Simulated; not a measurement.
# SiP+ (triplet): PBE0, B3LYP over a scan of the distance Si1–P2, 6-31G

How well do these functionals follow the top wave-function level for SiP+ (triplet) over a scan of the distance Si1–P2?

The runs use an electronic-structure code, Gaussian basis; 6-31G, all electrons in the functionals.

To be run: PBE0, B3LYP, at 1.756 Å; 1.992 Å; 2.217 Å; 2.390 Å; 2.728 Å; 3.135 Å; 3.504 Å; 4.157 Å; 4.793 Å; 5.978 Å; 7.515 Å.

20 further runs of the same task are left out: 2 for a known fault of the program, 17 that didn't finish, 1 set aside as unsound or not needed.

**1. The system**

The geometry derives from a PBE0/def2-TZVP stationary point (not a proven minimum). One bond is set to the value named and the two fragments are kept rigid.

2 atoms, charge 1, spin multiplicity 3.

Atoms are counted from 1 here; the program's logs count them from 0.

Bond lengths: Si1–P2 2.217 Å.

No dispersion term is added. B3LYP takes the VWN-RPA correlation.

The geometry shown and the zero of energy belong to the point 2.217 Å. The yardstick, FCI, and other wave-function levels (R restricted, U unrestricted, valence and pair active spaces) come from earlier runs.

**2. PBE0, 1.756 Å**

Contents of in.yaml:

```yaml
crystal:
  periodic: [false, false, false]
  atoms:
    - {symbol: Si, position_ang: [0.000000, 0.000000, 0.000000]}
    - {symbol: P, position_ang: [0.000000, 0.000000, 1.756000]}
basis:
  gaussian: {orbitals: 6-31G}
total_charge: 1
magnetization: {spin_polarized: true, initial_magnetization: 2}
hamiltonian: {xc: {name: PBE0}}
output: {forces: true, orbitals: {seedname: orbitals}}
```

On the command line:

```
$ dft run in.yaml --threads 1 --pin off --events-out ev --progress --plain --max-ram 2393MiB
```

The log of the run, cut to the lines that bear on the results:

```text
Functional definition: PBE0
  name "PBE0"
  cite "Adamo & Barone, J. Chem. Phys. 110, 6158 (1999) doi:10.1063/1.478522"
  cite "Perdew, Burke & Ernzerhof, Phys. Rev. Lett. 77, 3865 (1996) doi:10.1103/PhysRevLett.77.3865"
  parent pbe
[...]
280 factors; integrals over basis functions are off by at most 8.9e-5 eV
[...]
mean field -17143.29583702 eV, -630.0045018671 hartree, gradient 4.4e-5 eV, S^2 2.002854; 1 other end points of the search recorded, 0 dependent functions left out
[...]
reference -17143.29585762 eV, -630.0045026241 hartree; 15, 13 occupied and 11, 13 virtual orbitals, 280 factors
Total energy: -17143.29585762 eV, -630.0045026241 hartree
Atom 0 at     0.000000     0.000000     0.000000 Å, force     0.000000     0.000000   -16.289904 eV/Å
Atom 1 at     0.000000     0.000000     1.756000 Å, force    -0.000000    -0.000000    16.289904 eV/Å
Dipole moment:    -0.000000    -0.000000    -0.353040 e Å
```

Wall time 0.75 s (1 thread of Arm Neoverse V2, shared host).

From the report: ⟨S²⟩ of the determinant 2.003 (pure triplet: 2.00).

**3. PBE0, 1.992 Å**

Contents of in.yaml:

```yaml
crystal:
  periodic: [false, false, false]
  atoms:
    - {symbol: Si, position_ang: [0.000000, 0.000000, 0.000000]}
    - {symbol: P, position_ang: [0.000000, 0.000000, 1.992000]}
basis:
  gaussian: {orbitals: 6-31G}
total_charge: 1
magnetization: {spin_polarized: true, initial_magnetization: 2}
hamiltonian: {xc: {name: PBE0}}
output: {orbitals: {seedname: orbitals}}
```

Same command.

The log of the run, cut to the lines that bear on the results:

```text
Functional definition: PBE0
  name "PBE0"
  cite "Adamo & Barone, J. Chem. Phys. 110, 6158 (1999) doi:10.1063/1.478522"
  cite "Perdew, Burke & Ernzerhof, Phys. Rev. Lett. 77, 3865 (1996) doi:10.1103/PhysRevLett.77.3865"
  parent pbe
[...]
280 factors; integrals over basis functions are off by at most 1.2e-4 eV
[...]
mean field -17145.49734505 eV, -630.0854057950 hartree, gradient 7.8e-6 eV, S^2 2.006004; 3 other end points of the search recorded, 0 dependent functions left out
reference -17145.49736571 eV, -630.0854065543 hartree; 15, 13 occupied and 11, 13 virtual orbitals, 280 factors
Total energy: -17145.49736571 eV, -630.0854065543 hartree
```

It took 0.84 s on 1 thread of Arm Neoverse V2, shared host.

From the report: ⟨S²⟩ of the determinant 2.006 (pure triplet: 2.00).

**4. PBE0, 2.217 Å**

Contents of in.yaml:

```yaml
crystal:
  periodic: [false, false, false]
  atoms:
    - {symbol: Si, position_ang: [0.000000, 0.000000, 0.000000]}
    - {symbol: P, position_ang: [0.000000, 0.000000, 2.216600]}
basis:
  gaussian: {orbitals: 6-31G}
total_charge: 1
magnetization: {spin_polarized: true, initial_magnetization: 2}
hamiltonian: {xc: {name: PBE0}}
output: {forces: true, orbitals: {seedname: orbitals}}
```

Launched as before.

The log of the run, cut to the lines that bear on the results:

```text
Functional definition: PBE0
  name "PBE0"
  cite "Adamo & Barone, J. Chem. Phys. 110, 6158 (1999) doi:10.1063/1.478522"
  cite "Perdew, Burke & Ernzerhof, Phys. Rev. Lett. 77, 3865 (1996) doi:10.1103/PhysRevLett.77.3865"
  parent pbe
[...]
280 factors; integrals over basis functions are off by at most 1.2e-4 eV
[...]
mean field -17146.12955607 eV, -630.1086391214 hartree, gradient 3.7e-6 eV, S^2 2.002785; 3 other end points of the search recorded, 0 dependent functions left out
[...]
reference -17146.12957627 eV, -630.1086398639 hartree; 15, 13 occupied and 11, 13 virtual orbitals, 280 factors
Total energy: -17146.12957627 eV, -630.1086398639 hartree
Atom 0 at     0.000000     0.000000     0.000000 Å, force     0.000000     0.000000    -1.810031 eV/Å
Atom 1 at     0.000000     0.000000     2.216600 Å, force    -0.000000    -0.000000     1.810031 eV/Å
Dipole moment:    -0.000000     0.000000    -0.409488 e Å
```

Wall time 1.5 s (1 thread of Arm Neoverse V2, shared host).

From the report: ⟨S²⟩ of the determinant 2.003 (pure triplet: 2.00).

**5. PBE0, 2.390 Å**

Contents of in.yaml:

```yaml
crystal:
  periodic: [false, false, false]
  atoms:
    - {symbol: Si, position_ang: [0.000000, 0.000000, 0.000000]}
    - {symbol: P, position_ang: [0.000000, 0.000000, 2.390000]}
basis:
  gaussian: {orbitals: 6-31G}
total_charge: 1
magnetization: {spin_polarized: true, initial_magnetization: 2}
hamiltonian: {xc: {name: PBE0}}
output: {orbitals: {seedname: orbitals}}
```

Same command.

The log of the run, cut to the lines that bear on the results:

```text
Functional definition: PBE0
  name "PBE0"
  cite "Adamo & Barone, J. Chem. Phys. 110, 6158 (1999) doi:10.1063/1.478522"
  cite "Perdew, Burke & Ernzerhof, Phys. Rev. Lett. 77, 3865 (1996) doi:10.1103/PhysRevLett.77.3865"
  parent pbe
[...]
280 factors; integrals over basis functions are off by at most 1.6e-4 eV
[...]
mean field -17146.23635733 eV, -630.1125639953 hartree, gradient 2.0e-5 eV, S^2 2.004401; 2 other end points of the search recorded, 0 dependent functions left out
reference -17146.23637813 eV, -630.1125647599 hartree; 15, 13 occupied and 11, 13 virtual orbitals, 280 factors
Total energy: -17146.23637813 eV, -630.1125647599 hartree
```

It took 0.66 s on 1 thread of Arm Neoverse V2, shared host.

From the report: ⟨S²⟩ of the determinant 2.004 (pure triplet: 2.00).

From 2.217 Å: -2.5 kcal/mol.

**6. PBE0, 2.728 Å**

in.yaml: that of step 5 with these lines changed.

```diff
@@ -4,3 +4,3 @@
     - {symbol: Si, position_ang: [0.000000, 0.000000, 0.000000]}
-    - {symbol: P, position_ang: [0.000000, 0.000000, 2.390000]}
+    - {symbol: P, position_ang: [0.000000, 0.000000, 2.728000]}
 basis:
```

Launched as before.

The log of the run, cut to the lines that bear on the results:

```text
Functional definition: PBE0
  name "PBE0"
  cite "Adamo & Barone, J. Chem. Phys. 110, 6158 (1999) doi:10.1063/1.478522"
  cite "Perdew, Burke & Ernzerhof, Phys. Rev. Lett. 77, 3865 (1996) doi:10.1103/PhysRevLett.77.3865"
  parent pbe
[...]
280 factors; integrals over basis functions are off by at most 1.6e-4 eV
[...]
mean field -17145.80522917 eV, -630.0967203276 hartree, gradient 3.1e-6 eV, S^2 2.025424; 3 other end points of the search recorded, 0 dependent functions left out
reference -17145.80525059 eV, -630.0967211151 hartree; 15, 13 occupied and 11, 13 virtual orbitals, 280 factors
Total energy: -17145.80525059 eV, -630.0967211151 hartree
```

Run time: 0.78 s. Hardware: 1 thread of Arm Neoverse V2, shared host.

From the report: ⟨S²⟩ of the determinant 2.025 (pure triplet: 2.00).

From 2.217 Å: +7.5 kcal/mol.

**7. PBE0, 3.135 Å**

Contents of in.yaml:

```yaml
crystal:
  periodic: [false, false, false]
  atoms:
    - {symbol: Si, position_ang: [0.000000, 0.000000, 0.000000]}
    - {symbol: P, position_ang: [0.000000, 0.000000, 3.135000]}
basis:
  gaussian: {orbitals: 6-31G}
total_charge: 1
magnetization: {spin_polarized: true, initial_magnetization: 2}
hamiltonian: {xc: {name: PBE0}}
output: {forces: true, orbitals: {seedname: orbitals}}
```

Same command.

The log of the run, cut to the lines that bear on the results:

```text
Functional definition: PBE0
  name "PBE0"
  cite "Adamo & Barone, J. Chem. Phys. 110, 6158 (1999) doi:10.1063/1.478522"
  cite "Perdew, Burke & Ernzerhof, Phys. Rev. Lett. 77, 3865 (1996) doi:10.1103/PhysRevLett.77.3865"
  parent pbe
[...]
280 factors; integrals over basis functions are off by at most 1.2e-4 eV
[...]
mean field -17145.10955222 eV, -630.0711546713 hartree, gradient 1.4e-7 eV, S^2 2.304228; 8 other end points of the search recorded, 0 dependent functions left out
[...]
reference -17145.10957458 eV, -630.0711554932 hartree; 15, 13 occupied and 11, 13 virtual orbitals, 280 factors
Total energy: -17145.10957458 eV, -630.0711554932 hartree
Atom 0 at     0.000000     0.000000     0.000000 Å, force    -0.000000    -0.000000     1.366547 eV/Å
Atom 1 at     0.000000     0.000000     3.135000 Å, force     0.000000     0.000000    -1.366547 eV/Å
Dipole moment:     0.002934    -0.005682    -0.899744 e Å
```

Wall time 2.8 s (1 thread of Arm Neoverse V2, shared host).

From the report: ⟨S²⟩ of the determinant 2.304 (pure triplet: 2.00).

From 2.217 Å: +23.5 kcal/mol.

**8. PBE0, 3.504 Å**

Contents of in.yaml:

```yaml
crystal:
  periodic: [false, false, false]
  atoms:
    - {symbol: Si, position_ang: [0.000000, 0.000000, 0.000000]}
    - {symbol: P, position_ang: [0.000000, 0.000000, 3.504000]}
basis:
  gaussian: {orbitals: 6-31G}
total_charge: 1
magnetization: {spin_polarized: true, initial_magnetization: 2}
hamiltonian: {xc: {name: PBE0}}
output: {orbitals: {seedname: orbitals}}
```

The command is unchanged.

The log of the run, cut to the lines that bear on the results:

```text
Functional definition: PBE0
  name "PBE0"
  cite "Adamo & Barone, J. Chem. Phys. 110, 6158 (1999) doi:10.1063/1.478522"
  cite "Perdew, Burke & Ernzerhof, Phys. Rev. Lett. 77, 3865 (1996) doi:10.1103/PhysRevLett.77.3865"
  parent pbe
[...]
280 factors; integrals over basis functions are off by at most 1.6e-4 eV
[...]
mean field -17144.75422438 eV, -630.0580966143 hartree, gradient 7.3e-6 eV, S^2 2.819923; 12 other end points of the search recorded, 0 dependent functions left out
reference -17144.75424815 eV, -630.0580974878 hartree; 15, 13 occupied and 11, 13 virtual orbitals, 280 factors
Total energy: -17144.75424815 eV, -630.0580974878 hartree
```

Run time: 3.3 s. Hardware: 1 thread of Arm Neoverse V2, shared host.

From the report: ⟨S²⟩ of the determinant 2.820 (pure triplet: 2.00). The determinant is far from a pure spin state, so its energy mixes those of several spin states (harmless only where they are near-degenerate, as at dissociation).

From 2.217 Å: +31.7 kcal/mol.

Orbitals, density, ELF and potential are computed afterwards from the orbital file.

Frontier orbitals at PBE0/6-31G (alpha spin), with the share of their density that lies nearest to each atom:

| orbital | energy (eV) | lies on |
| --- | --- | --- |
| HOMO-1 | -12.35 | P2 98 % |
| HOMO | -12.34 | P2 99 % |
| LUMO | -9.61 | Si1 98 % |

ELF in a plane through or near 2 of the atoms.

Ten even steps from ' ' (0.00) to '@' (0.99):
```
                                                        
        ..::--::::                  ......              
      ::++**##**++::            ..::::----::..          
    ..**%%@@@@@@%%==::        ..--==++++++==--..        
    ::##@@@@@@@@@@**--..    ..::==++******++==::..      
  ..++@@@@@@@@@@@@##++::..  ..--++##%%%%%%##**==::      
  --##@@@@@@@@@@%%##**==::..::++##%%%%%%%%%%##++--      
  ==%%@@@@@@@@==....==**++::--**####++--**%%%%**==..    
  ==%%@@@@@@++::++::..####----**##==..--..++##**==..    
  --##@@@@%%--**##++..%%%%==--**##::++%%::--##**==..    
  --##@@@@%%::******..%%%%++--**##::++%%--::##**==..    
  ::++%%@@%%--::##::--@@@@++--**##==..==..++##**==..    
    ::**####++::::==%%@@%%==::++####++--++####**--..    
    ..--==++****##@@@@@@%%--..==##%%%%%%%%%%**++::      
      ..::--++##@@@@@@@@##::..::++##%%%%####++--..      
          ..--**%%@@@@%%++..  ..--++******++--::..      
          ..::++##%%%%##==..  ..::==++++++==::..        
            ..::==****==..      ....::--::::..          
                ..::::..              ..                
                                                        
```
The map spans 8.7 Å across and 5.2 Å up, centred on the molecule. Atoms in the plane (x, y in Å): Si1 (-1.8, 0.0), P2 (1.8, 0.0).

On the surface of density 0.002 e/bohr³ the electrostatic potential runs from 4.17 V near P2 to 8.51 V near Si1.

The spin density lies nearest to P2 76 %; Si1 24 % (beta excess).

**9. PBE0, 4.157 Å**

Contents of in.yaml:

```yaml
crystal:
  periodic: [false, false, false]
  atoms:
    - {symbol: Si, position_ang: [0.000000, 0.000000, 0.000000]}
    - {symbol: P, position_ang: [0.000000, 0.000000, 4.157000]}
basis:
  gaussian: {orbitals: 6-31G}
total_charge: 1
magnetization: {spin_polarized: true, initial_magnetization: 2}
hamiltonian: {xc: {name: PBE0}}
output: {forces: true, orbitals: {seedname: orbitals}}
```

Same command.

The log of the run, cut to the lines that bear on the results:

```text
Functional definition: PBE0
  name "PBE0"
  cite "Adamo & Barone, J. Chem. Phys. 110, 6158 (1999) doi:10.1063/1.478522"
  cite "Perdew, Burke & Ernzerhof, Phys. Rev. Lett. 77, 3865 (1996) doi:10.1103/PhysRevLett.77.3865"
  parent pbe
[...]
280 factors; integrals over basis functions are off by at most 1.8e-4 eV
[...]
mean field -17144.48173807 eV, -630.0480829271 hartree, gradient 1.0e-8 eV, S^2 2.997339; 9 other end points of the search recorded, 0 dependent functions left out
[...]
reference -17144.48176349 eV, -630.0480838610 hartree; 15, 13 occupied and 11, 13 virtual orbitals, 280 factors
Total energy: -17144.48176349 eV, -630.0480838610 hartree
Atom 0 at     0.000000     0.000000     0.000000 Å, force    -0.000000     0.000000     0.287452 eV/Å
Atom 1 at     0.000000     0.000000     4.157000 Å, force     0.000000    -0.000000    -0.287452 eV/Å
Dipole moment:     0.000000     0.000000    -1.356520 e Å
```

It took 3.5 s on 1 thread of Arm Neoverse V2, shared host.

From the report: ⟨S²⟩ of the determinant 2.997 (pure triplet: 2.00). The determinant is far from a pure spin state, so its energy mixes those of several spin states (harmless only where they are near-degenerate, as at dissociation).

From 2.217 Å: +38.0 kcal/mol.

Orbitals, density, ELF and potential are computed afterwards from the orbital file.

Frontier orbitals at PBE0/6-31G (alpha spin), with the share of their density that lies nearest to each atom:

| orbital | energy (eV) | lies on |
| --- | --- | --- |
| HOMO-1 | -11.83 | P2 100 % |
| HOMO | -11.82 | P2 100 % |
| LUMO | -9.72 | Si1 82 %; P2 18 % |

ELF in a plane through or near 2 of the atoms.

Ten even steps from ' ' (0.00) to '@' (0.85):
```
                                                        
                                    ........            
                                ..::--------::          
            ........          ..::==******++==::        
          ..::::::::..        ..--++######**++::..      
        ..--==++++==--..      --++##@@@@@@%%##==::..    
      ..--****++++**++--..  ..++##%%@@@@@@@@%%**--..    
      ::++##==  ..::##++::  ..**%%@@%%====%%@@##==::    
    ..--****..****..****--  ::##%%@@::::----%%##++::    
    ..==##==::@@@@==++##--  ::##@@%%..@@@@..##%%++--    
    ..==##==::%%@@++++##--  ::##@@%%..@@%%..##%%++--    
    ..--**++..####..****--  ::##%%@@::==++--%%##++::    
      ::++##==....--##++::  ..**%%@@##====%%@@##==::    
      ..--****====++++--..  ..++##%%@@@@@@@@%%**--..    
        ..--==++++==::..      --++##@@@@@@%%##==::..    
          ....::::::          ..--++######**++::..      
            ........          ..::==******++==::        
                                ..::--------::          
                                    ........            
                                                        
```
The map spans 9.4 Å across and 5.2 Å up, centred on the molecule. Atoms in the plane (x, y in Å): Si1 (-2.1, 0.0), P2 (2.1, 0.0).

On the surface of density 0.002 e/bohr³ the electrostatic potential runs from 3.83 V near P2 to 8.60 V near Si1.

The spin density lies nearest to P2 75 %; Si1 25 % (beta excess).

**10. PBE0, 4.793 Å**

Contents of in.yaml:

```yaml
crystal:
  periodic: [false, false, false]
  atoms:
    - {symbol: Si, position_ang: [0.000000, 0.000000, 0.000000]}
    - {symbol: P, position_ang: [0.000000, 0.000000, 4.793000]}
basis:
  gaussian: {orbitals: 6-31G}
total_charge: 1
magnetization: {spin_polarized: true, initial_magnetization: 2}
hamiltonian: {xc: {name: PBE0}}
output: {orbitals: {seedname: orbitals}}
```

Launched as before.

The log of the run, cut to the lines that bear on the results:

```text
Functional definition: PBE0
  name "PBE0"
  cite "Adamo & Barone, J. Chem. Phys. 110, 6158 (1999) doi:10.1063/1.478522"
  cite "Perdew, Burke & Ernzerhof, Phys. Rev. Lett. 77, 3865 (1996) doi:10.1103/PhysRevLett.77.3865"
  parent pbe
[...]
280 factors; integrals over basis functions are off by at most 2.9e-4 eV
[...]
mean field -17144.35033535 eV, -630.0432539659 hartree, gradient 6.0e-7 eV, S^2 2.999644; 20 other end points of the search recorded, 0 dependent functions left out
reference -17144.35036208 eV, -630.0432549483 hartree; 15, 13 occupied and 11, 13 virtual orbitals, 280 factors
Total energy: -17144.35036208 eV, -630.0432549483 hartree
```

Run time: 16 s. Hardware: 1 thread of Arm Neoverse V2, shared host.

From the report: ⟨S²⟩ of the determinant 3.000 (pure triplet: 2.00). The determinant is far from a pure spin state, so its energy mixes those of several spin states (harmless only where they are near-degenerate, as at dissociation).

From 2.217 Å: +41.0 kcal/mol.

**11. PBE0, 5.978 Å**

Contents of in.yaml:

```yaml
crystal:
  periodic: [false, false, false]
  atoms:
    - {symbol: Si, position_ang: [0.000000, 0.000000, 0.000000]}
    - {symbol: P, position_ang: [0.000000, 0.000000, 5.978000]}
basis:
  gaussian: {orbitals: 6-31G}
total_charge: 1
magnetization: {spin_polarized: true, initial_magnetization: 2}
hamiltonian: {xc: {name: PBE0}}
output: {forces: true, orbitals: {seedname: orbitals}}
```

Launched as before.

The log of the run, cut to the lines that bear on the results:

```text
Functional definition: PBE0
  name "PBE0"
  cite "Adamo & Barone, J. Chem. Phys. 110, 6158 (1999) doi:10.1063/1.478522"
  cite "Perdew, Burke & Ernzerhof, Phys. Rev. Lett. 77, 3865 (1996) doi:10.1103/PhysRevLett.77.3865"
  parent pbe
[...]
280 factors; integrals over basis functions are off by at most 2.8e-4 eV
[...]
mean field -17144.27929133 eV, -630.0406431463 hartree, gradient 1.3e-6 eV, S^2 3.000109; 14 other end points of the search recorded, 0 dependent functions left out
[...]
reference -17144.27932048 eV, -630.0406442178 hartree; 15, 13 occupied and 11, 13 virtual orbitals, 280 factors
Total energy: -17144.27932048 eV, -630.0406442178 hartree
Atom 0 at     0.000000     0.000000     0.000000 Å, force    -0.000000     0.000000     0.008777 eV/Å
Atom 1 at     0.000000     0.000000     5.978000 Å, force     0.000000     0.000000    -0.008777 eV/Å
Dipole moment:     0.000000    -0.000000    -2.139629 e Å
```

Wall time 15 s (1 thread of Arm Neoverse V2, shared host).

From the report: ⟨S²⟩ of the determinant 3.000 (pure triplet: 2.00). The determinant is far from a pure spin state, so its energy mixes those of several spin states (harmless only where they are near-degenerate, as at dissociation).

From 2.217 Å: +42.7 kcal/mol.

The fields below are evaluated on a grid from the run's orbitals.

Frontier orbitals at PBE0/6-31G (alpha spin), with the share of their density that lies nearest to each atom:

| orbital | energy (eV) | lies on |
| --- | --- | --- |
| HOMO | -10.65 | P2 85 %; Si1 15 % |
| LUMO | -9.90 | Si1 85 %; P2 15 % |

ELF in a plane through or near 2 of the atoms.

Ten even steps from '0' (0.00) to '9' (0.99):
```
0000001100000000000000000000
0000145531000000000011000000
0002578873000000001233210000
0015799986100000012455431000
0016899997200000013566542000
0027999998310000125788754100
0037999998410000236888875200
0037871388410000247853776300
0026715237310000357612387310
0026517627310001357568277410
0026517626310001357478277410
0026716337310000357614387310
0037863388410000247843776300
0037998998410000236888875200
0027999998310000125788754100
0016899997200000013566542000
0015799986100000012455431000
0002578873000000001233210000
0000145530000000000011000000
0000001100000000000000000000
```
The map spans 11.2 Å across and 5.2 Å up, centred on the molecule. Atoms in the plane (x, y in Å): Si1 (-3.0, 0.0), P2 (3.0, 0.0).

On the surface of density 0.002 e/bohr³ the electrostatic potential runs from 3.08 V near P2 to 8.63 V near Si1.

The spin density lies nearest to P2 75 %; Si1 25 % (beta excess).

[end of part 1 of 2]
